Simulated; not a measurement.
**Where PBE holds and where it fails for zinc-blende CuCl**

Programs: an electronic-structure code.

### Question
For which of these properties of zinc-blende CuCl does PBE miss the measurement, in which direction and by how much: lattice constant a, bulk modulus, cohesive energy, band gap, high-frequency dielectric constant, formation enthalpy?

### Answer
PBE is well off the measurement for the bulk modulus (+28 %); band gap (-2.85 eV, at least halved by HSE06); formation enthalpy (+0.304 eV/atom, at least halved by HSE06). It does well for the lattice constant a (+0.28 %). In between, or not called against an uncorrected reference: cohesive energy (-0.22 eV/atom), high-frequency dielectric constant (+46 %).

```tsv
property	PBE	LDA	PBEsol	HSE06	reference	PBE less reference
lattice parameter a (Å)	5.424	5.208	5.290	5.448	5.409	+0.28 %
bulk modulus B0 (GPa)	48.7	74.4	62.8	46.0	38.1*	+28 %
cohesive energy (eV/atom)	2.88	3.71	3.25	2.85	3.1 ± 0.03	-0.22 eV/atom
band gap (eV), at the measured cell	0.54 (direct)	0.39	0.42	2.37	3.39	-2.85 eV
electronic dielectric constant ε∞	5.27	5.62	5.59	–	3.61*	+46 %
static dielectric constant	9.31	7.34	7.89	–	–	–
Born effective charge (magnitude) (e)	1.14	1.01	1.05	–	–	–
TO(Γ) frequency (cm⁻¹)	132	190	–	–	–	–
LO(Γ) frequency (cm⁻¹)	175	217	–	–	–	–
elastic constant C11 (GPa)	57.1	83.7	71.1	–	–	–
elastic constant C44 (GPa)	16.0	18.2	15.9	–	–	–
polycrystal shear modulus (GPa)	11.0	12.4	11.0	–	–	–
formation enthalpy (eV/atom)	-0.407	-0.542	-0.416	-0.656	-0.711*	+0.304 eV/atom
```

Where no measured value is used, PBE differs from PBEsol by +18.0 % in the static dielectric constant; from PBEsol by +8.6 % in the Born effective charge (magnitude); from LDA by -31 % in the zone-centre TO phonon frequency; from LDA by -19.4 % in the zone-centre LO phonon frequency; from PBEsol by -19.7 % in the elastic constant C11; from PBEsol by +0.6 % in the elastic constant C44; from PBEsol by 0.0 % in the Voigt–Reuss–Hill shear modulus.

A star marks values at room or unstated temperature without corrections; heat and zero-point motion as a rule enlarge cells and lower moduli and gaps.

Low-temperature values still hold zero-point motion unless their source removed it.

Called good within 0.30 % for the lattice constant a, 0.10 eV/atom for the cohesive energy (and 5 % of it), 0.10 eV for the band gap (and a fifth of it).

Called well off beyond 0.83 % for the lattice constant a, 0.50 eV/atom for the cohesive energy, 0.59 eV for the band gap, 50 % for the high-frequency dielectric constant, 0.150 eV/atom for the formation enthalpy (bounds picked here from the quality of each reference); against an uncorrected reference the bulk modulus is called beyond 10 % where a correction would as a rule widen the miss, else beyond 20 %.

Free atoms are spin-polarised, in the lowest state found; at levels without +SOC their spin–orbit coupling is left out.

Differences are worked out from the printed values.

The references are measured values: lattice constant a low temperature, bulk modulus temperature unstated, cohesive energy derived from tabulated measurements, band gap low temperature, high-frequency dielectric constant room temperature, unchecked, formation enthalpy room temperature, unchecked.

Unless a row names a cell, each level is at its own relaxed cell.

Density-functional gaps are differences of (generalised) Kohn–Sham levels.

Caveat: the HSE06 formation enthalpy rests on copper metal, where exact exchange is sensitive to the k mesh; CuCl itself has a gap and isn't touched by this. The program's density-functional and Hartree–Fock values are scalar-relativistic unless marked +SOC, with PAW data made under PBE.

References as tabulated in arXiv:1206.3780; Gopakumar et al. (2017), arXiv:1612.07068; Feldman and Horowitz (1969), doi:10.1364/josa.59.001406; the CRC Handbook. Worked out here from the CRC Handbook's enthalpies at 298 K, with a Debye model for the thermal and zero-point parts: CuCl.
